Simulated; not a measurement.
**BeF2: inputs that go wrong**

4 inputs were typed for BeF2. Each is run as it stands; the log then has to tell whether the result can be used.

The runs use an electronic-structure code, Gaussian basis; the settings change from run to run.

2 further runs of the same task are left out: 2 set aside as unsound or not needed. Runs told in other sessions of the task aren't counted.

## Step 1: The relaxed structure

An earlier PBE-D4 in a triple-zeta def2 set relaxation fixed the geometry.

3 atoms, charge 0, spin multiplicity 1.

Atoms are counted from 1 here; the program's logs count them from 0.

Bond lengths: Be1–F2 1.391 Å, Be1–F3 1.391 Å. Angles: F2–Be1–F3 179.8°.

## Step 2: Attempt 1

Contents of in.yaml:

```yaml
crystal:
  periodic: [false, false, false]
  atoms:
    - {symbol: Be, position_ang: [-0.001373, -0.000789, -0.000029]}
    - {symbol: F, position_ang: [-0.016010, -0.020274, 1.390801]}
    - {symbol: F, position_ang: [0.017382, 0.021054, -1.390772]}
basis:
  gaussian: {orbitals: pcseg-2, fitting: {mean_field: cc-pVTZ-jkfit}}
hamiltonian: {xc: {name: SPW92}}
scf: {omitted_lower_state_checks: [starts]}
output: {forces: true}
```

Started as:

```
dft run in.yaml --threads 4 --pin off --events-out ev --progress --plain --max-ram 3916MiB
```

The program printed:

```text
Functional definition: SPW92
  name "SPW92"
  cite "Dirac, Proc. Camb. Phil. Soc. 26, 376 (1930) doi:10.1017/S0305004100016108"
  cite "Slater, Phys. Rev. 81, 385 (1951) doi:10.1103/PhysRev.81.385"
  cite "Perdew & Wang, Phys. Rev. B 45, 13244 (1992) doi:10.1103/PhysRevB.45.13244"
  exchange = slater_x
  correlation = pw_c
these checks for a lower state are left out or cut short: starts
Error: <dir> the basis set cc-pVTZ-JKFIT has no functions for Be
```

Wall time 0.05 s (4 threads of Arm Neoverse V2, shared host).

**Diagnosis.** Refused before any calculation. The fitting set named has no entry for an element of this molecule. Cure: leave the fitting key out, or name a set that covers all elements and suits the basis.

## Step 3: Attempt 2

Contents of in.yaml:

```yaml
crystal:
  periodic: [false, false, false]
  atoms:
    - {symbol: Be, position_ang: [0.050953, 0.043737, -0.023956]}
    - {symbol: F, position_ang: [0.035858, 0.084377, 1.428184]}
    - {symbol: F, position_ang: [0.083627, -0.018657, -1.292477]}
basis:
  gaussian: {orbitals: x2c-TZVPPall, fitting: {mean_field: cc-pVTZ-jkfit}}
magnetization: {spin_polarized: true, initial_magnetization: 2}
hamiltonian: {xc: {name: B3LYP}}
scf: {lower_state_search: light}
output: {forces: true}
```

Same command.

The program printed:

```text
Functional definition: B3LYP
  name "B3LYP"
  cite "Stephens, Devlin, Chabalowski & Frisch, J. Phys. Chem. 98, 11623 (1994) doi:10.1021/j100096a001"
  cite "Becke, Phys. Rev. A 38, 3098 (1988) doi:10.1103/PhysRevA.38.3098"
  cite "Lee, Yang & Parr, Phys. Rev. B 37, 785 (1988) doi:10.1103/PhysRevB.37.785"
  cite "Vosko, Wilk & Nusair, Can. J. Phys. 58, 1200 (1980) doi:10.1139/p80-159"
  parameter a0 = 0.2
  parameter ax = 0.72
  parameter ac = 0.81
  exchange = (1 - a0 - ax)*slater_x + ax*b88_x + a0*exact_x
  correlation = (1 - ac)*vwn_rpa_c + ac*lyp_c
Error: <dir> the basis set cc-pVTZ-JKFIT has no functions for Be
```

Run time: 0.05 s. Hardware: 4 threads of Arm Neoverse V2, shared host.

Diagnosis: The program refused the input. The fitting set named has no entry for an element of this molecule. Cure: leave the fitting key out, or name a set that covers all elements and suits the basis. The input also asks for charge 0 and multiplicity 3, not those of the species named; set them back first. Its coordinates are also moved off the relaxed structure.

## Step 4: Attempt 3

Contents of in.yaml:

```yaml
crystal:
  periodic: [true, true, true]
  atoms:
    - {symbol: Be, position_ang: [-0.001373, -0.000789, -0.000029]}
    - {symbol: F, position_ang: [-0.016010, -0.020274, 1.390801]}
    - {symbol: F, position_ang: [0.017382, 0.021054, -1.390772]}
basis:
  gaussian: {orbitals: def2-SVPD}
hamiltonian: {xc: {name: HSE06}, dispersion: d4}
scf: {omitted_lower_state_checks: [starts]}
```

The command is unchanged.

The program printed:

```text
Error: YAML parse error: error: line 2 column 3: crystal: missing field `lattice` (a structure is typed as `lattice` and `atoms`, a molecule's as `atoms` in Å alone, or read from a run's directory, `checkpoint`)
 --> <input>:2:3
  |
1 | crystal:
2 |   periodic: [true, true, true]
  |   ^ crystal: missing field `lattice` (a structure is typed as `lattice` and `atoms`, a molecule's as `atoms` in Å alone, or read from a run's directory, `checkpoint`)
3 |   atoms:
4 |     - {symbol: Be, position_ang: [-0.001373, -0.000789, -0.000029]}
  |
```

It took 0.05 s on 4 threads of Arm Neoverse V2, shared host.

Diagnosis: The program refused the input. The molecule is marked periodic without a cell. To mend it, set periodic to false, or give a lattice.

## Step 5: Attempt 4

Contents of in.yaml:

```yaml
crystal:
  periodic: [false, false, false]
  atoms:
    - {symbol: Be, position_ang: [0.033990, 0.279726, 1.440801]}
    - {symbol: F, position_ang: [-0.016010, -0.020274, 1.390801]}
    - {symbol: F, position_ang: [0.017382, 0.021054, -1.390772]}
basis:
  gaussian: {orbitals: pcseg-2, final_grid: {core_spheres: 5, valence_spheres: 4, degree: 11}, point_charges: [{charge: 1.00, position_ang: [3.288, -0.032, -0.143]}]}
hamiltonian: {xc: {name: PBE}}
scf: {lower_state_search: full}
```

Launched as before.

The program printed, cut to the lines that bear on the results:

```text
Functional definition: PBE
  name "PBE"
  cite "Perdew, Burke & Ernzerhof, Phys. Rev. Lett. 77, 3865 (1996) doi:10.1103/PhysRevLett.77.3865"
  parent pbe
[...]
443 factors; their error is unknown
[...]
a density is far from that of the atoms, so the factors are made again for it
555 factors; integrals over basis functions are off by at most 6.1e-4 eV
mean field -5457.34633269 eV, -200.5537786041 hartree, gradient 3.9e-5 eV, S^2 0.000000; 0 other end points of the search recorded, 0 dependent functions left out
reference -5457.34637491 eV, -200.5537801558 hartree; 11, 11 occupied and 64, 64 virtual orbitals, 555 factors
Total energy: -5457.34637491 eV, -200.5537801558 hartree
```

Run time: 0.45 s. Hardware: 4 threads of Arm Neoverse V2, shared host.

**Diagnosis.** It ended without an error, which proves nothing about the input. One atom was put on top of another. The shortest distance is 0.31 Å (Be1–F2), against 1.39 Å in the relaxed molecule. Its energy is no property of the relaxed molecule. Cure: restore the atom's position, and remove the point charge.

## Step 6: How the tries ended

```tsv
attempt	level	ended	cause	time
1	SPW92/pcseg-2	refused	the fitting set named has no entry for an element of this molecule	0.05 s
2	B3LYP/x2c-TZVPPall	refused	the fitting set named has no entry for an element of this molecule	0.05 s
3	HSE06/def2-SVPD	refused	the molecule is marked periodic without a cell	0.05 s
4	PBE/pcseg-2	converged	one atom was put on top of another	0.45 s
```

**Reading.** 3 refused, 1 converged. A refusal costs next to no computing time. The dangerous case is the input that converges on a wrong geometry, charge, spin, basis or grid: often only a look at the input shows it.
